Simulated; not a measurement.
# C₅H₁₁Cl: single points with varied inputs, part 2 of 2

Gaussian basis; the settings change from run to run. The steps go on from the part before.

### 9 r2SCAN/def2-TZVPD

Set apart from the defaults: coordinates scaled by 0.96, D3(BJ) with three-body dispersion, relativity set to scalar.

in.yaml

```yaml
crystal:
  periodic: [false, false, false]
  atoms:
    - {symbol: C, position_ang: [0.443975, 1.659778, -0.687230]}
    - {symbol: C, position_ang: [-0.113334, 0.326682, -0.475711]}
    - {symbol: C, position_ang: [0.752137, -0.680967, -1.092878]}
    - {symbol: C, position_ang: [-0.309416, 0.035383, 0.946701]}
    - {symbol: C, position_ang: [-0.809053, -1.296579, 1.234000]}
    - {symbol: Cl, position_ang: [-1.418056, 1.178531, 1.633756]}
    - {symbol: H, position_ang: [-0.165388, 2.404460, -0.276279]}
    - {symbol: H, position_ang: [1.394894, 1.736793, -0.246071]}
    - {symbol: H, position_ang: [0.552773, 1.852876, -1.712087]}
    - {symbol: H, position_ang: [-1.060755, 0.279320, -0.933129]}
    - {symbol: H, position_ang: [0.322464, -1.635756, -1.090797]}
    - {symbol: H, position_ang: [0.946547, -0.422594, -2.090180]}
    - {symbol: H, position_ang: [1.677015, -0.737475, -0.596682]}
    - {symbol: H, position_ang: [0.589859, 0.203638, 1.461558]}
    - {symbol: H, position_ang: [-0.100981, -2.020156, 0.962299]}
    - {symbol: H, position_ang: [-1.696415, -1.481733, 0.706499]}
    - {symbol: H, position_ang: [-1.006266, -1.402210, 2.256218]}
basis:
  gaussian: {orbitals: def2-TZVPD}
hamiltonian: {xc: {name: r2SCAN}, dispersion: d3bjatm, pseudopotentials: {relativity: scalar}}
output: {forces: true}
```

The run is started by

```
$ dft run in.yaml --threads 2 --pin off --events-out ev --progress --plain --max-ram 22528MiB --backend cuda --devices 0, --max-vram 18GiB
```

Log, shortened:

```text
Functional definition: r2SCAN
  name "r2SCAN"
  cite "Furness, Kaplan, Ning, Perdew & Sun, J. Phys. Chem. Lett. 11, 8208 (2020) doi:10.1021/acs.jpclett.0c02405"
  cite "Furness, Kaplan, Ning, Perdew & Sun, J. Phys. Chem. Lett. 11, 9248 (2020) doi:10.1021/acs.jpclett.0c03077"
  parent r2scan
[...]
1711 factors; their error is unknown
[...]
mean field -17921.18510810 eV, -658.5914053070 hartree, gradient 7.2e-5 eV, S^2 0.000000; 0 other end points of the search recorded, 0 dependent functions left out
[...]
reference -17921.18513031 eV, -658.5914061233 hartree; 29, 29 occupied and 301, 301 virtual orbitals, 1711 factors
Total energy: -17921.31030797 eV, -658.5960063176 hartree
Relativity: scalar
Atom 0 at     0.443975     1.659778    -0.687230 Å, force     0.078504     0.436096    -0.140739 eV/Å
[...]
Atom 7 at     1.394894     1.736793    -0.246071 Å, force     1.519342     0.161691     0.689571 eV/Å
Atom 8 at     0.552773     1.852876    -1.712087 Å, force     0.204267     0.374558    -1.618754 eV/Å
Atom 9 at    -1.060755     0.279320    -0.933129 Å, force    -1.562617    -0.085348    -0.742833 eV/Å
Atom 10 at     0.322464    -1.635756    -1.090797 Å, force    -0.623656    -1.548670    -0.045088 eV/Å
Atom 11 at     0.946547    -0.422594    -2.090180 Å, force     0.352826     0.354948    -1.598170 eV/Å
Atom 12 at     1.677015    -0.737475    -0.596682 Å, force     1.490058    -0.118509     0.765360 eV/Å
Atom 13 at     0.589859     0.203638     1.461558 Å, force     1.562259     0.221068     0.798752 eV/Å
Atom 14 at    -0.100981    -2.020156     0.962299 Å, force     1.074130    -1.210675    -0.389268 eV/Å
Atom 15 at    -1.696415    -1.481733     0.706499 Å, force    -1.433292    -0.341193    -0.832086 eV/Å
Atom 16 at    -1.006266    -1.402210     2.256218 Å, force    -0.335064    -0.248547     1.630329 eV/Å
Dipole moment:     0.249963    -0.280192    -0.212463 e Å
```

Run time: 3.4 s. Hardware: 1 × H100 (card shared with other runs) with 2 threads of AMD EPYC 7R13, shared host; peak host memory 0.93 GiB.

Largest force 2.225 eV/Å, dipole 2.07 D.

### 10 B3LYP/aug-cc-pVTZ

Options: density fitting with cc-pVTZ-jkfit.

in.yaml

```yaml
crystal:
  periodic: [false, false, false]
  atoms:
    - {symbol: C, position_ang: [0.462474, 1.728935, -0.715864]}
    - {symbol: C, position_ang: [-0.118056, 0.340294, -0.495533]}
    - {symbol: C, position_ang: [0.783476, -0.709341, -1.138415]}
    - {symbol: C, position_ang: [-0.322308, 0.036857, 0.986147]}
    - {symbol: C, position_ang: [-0.842763, -1.350603, 1.285416]}
    - {symbol: Cl, position_ang: [-1.477142, 1.227637, 1.701829]}
    - {symbol: H, position_ang: [-0.172279, 2.504645, -0.287790]}
    - {symbol: H, position_ang: [1.453014, 1.809159, -0.256324]}
    - {symbol: H, position_ang: [0.575805, 1.930079, -1.783424]}
    - {symbol: H, position_ang: [-1.104953, 0.290959, -0.972009]}
    - {symbol: H, position_ang: [0.335900, -1.703913, -1.136246]}
    - {symbol: H, position_ang: [0.985986, -0.440202, -2.177270]}
    - {symbol: H, position_ang: [1.746891, -0.768203, -0.621544]}
    - {symbol: H, position_ang: [0.614436, 0.212123, 1.522456]}
    - {symbol: H, position_ang: [-0.105188, -2.104329, 1.002395]}
    - {symbol: H, position_ang: [-1.767098, -1.543471, 0.735936]}
    - {symbol: H, position_ang: [-1.048194, -1.460635, 2.350228]}
basis:
  gaussian: {orbitals: aug-cc-pVTZ, fitting: {mean_field: cc-pVTZ-jkfit}}
hamiltonian: {xc: {name: B3LYP}}
```

The command is unchanged.

Log, shortened:

```text
Functional definition: B3LYP
  name "B3LYP"
  cite "Stephens, Devlin, Chabalowski & Frisch, J. Phys. Chem. 98, 11623 (1994) doi:10.1021/j100096a001"
  cite "Becke, Phys. Rev. A 38, 3098 (1988) doi:10.1103/PhysRevA.38.3098"
  cite "Lee, Yang & Parr, Phys. Rev. B 37, 785 (1988) doi:10.1103/PhysRevB.37.785"
  cite "Vosko, Wilk & Nusair, Can. J. Phys. 58, 1200 (1980) doi:10.1139/p80-159"
[...]
846 factors; integrals over basis functions are off by at most 6.9e-1 eV
[...]
mean field -17891.00185401 eV, -657.4821911784 hartree, gradient 7.5e-5 eV, S^2 0.000000; 0 other end points of the search recorded, 0 dependent functions left out
reference -17891.00220521 eV, -657.4822040846 hartree; 29, 29 occupied and 504, 504 virtual orbitals, 846 factors
Total energy: -17891.00220521 eV, -657.4822040846 hartree
```

It took 2.3 s on 1 × H100 (card shared with other runs) with 2 threads of AMD EPYC 7R13, shared host; peak host memory 1 GiB.

### 11 The runs in one table

| level | charge | multiplicity | geometry | functions | energy (eV) | time |
| --- | --- | --- | --- | --- | --- | --- |
| r2SCAN50/STO-3G | 0 | 1 | relaxed | 45 | -17685.757 | 1.5 s |
| wB97X/aug-pcseg-2 | 0 | 1 | relaxed | 533 | -17889.165 | 8.5 s |
| B3LYP5/x2c-TZVPPall | 0 | 1 | shaken | 351 | -17908.920 | 5.5 s |
| revPBE/x2c-TZVPPall | 0 | 1 | relaxed | 351 | -17926.926 | 3.6 s |
| CCSD(T)/x2c-TZVPPall | 0 | 1 | relaxed | 351 | -17905.502 | 40 s |
| wB97X/pcseg-2 | 0 | 1 | relaxed | 338 | -17889.131 | 4.2 s |
| HSE06/def2-SVPD | 1 | 2 | shaken | 215 | -17858.428 | 83 s |
| r2SCAN/def2-TZVPD | 0 | 1 | scaled | 330 | -17921.310 | 3.4 s |
| B3LYP/aug-cc-pVTZ | 0 | 1 | relaxed | 533 | -17891.002 | 2.3 s |

### 12 Results

What follows sums up all 2 parts.

| quantity | value |
| --- | --- |
| runs | 9 |
| quickest | r2SCAN50/STO-3G, 1.5 s |
| slowest | HSE06/def2-SVPD, 83 s |
| spread of total energies, same state and geometry | 241.2 eV |

What this shows: Run time spans a factor of 55, from r2SCAN50/STO-3G to HSE06/def2-SVPD. The jobs differ in tasks and options as well as level. Total energies at one charge and spin differ by 241 eV between levels, so only differences within one level mean anything. Some of these runs are scalar-relativistic and others not, which shifts the totals of all-electron atoms past neon by eV; core potentials, where a basis has them, take the core out of the total altogether. At the PBE0-D4/def2-TZVP geometry and in the same state, runs without warnings or point charges leave forces up to 0.21 eV/Å (wB97X/pcseg-2), against 2.2 eV/Å where the atoms were moved.
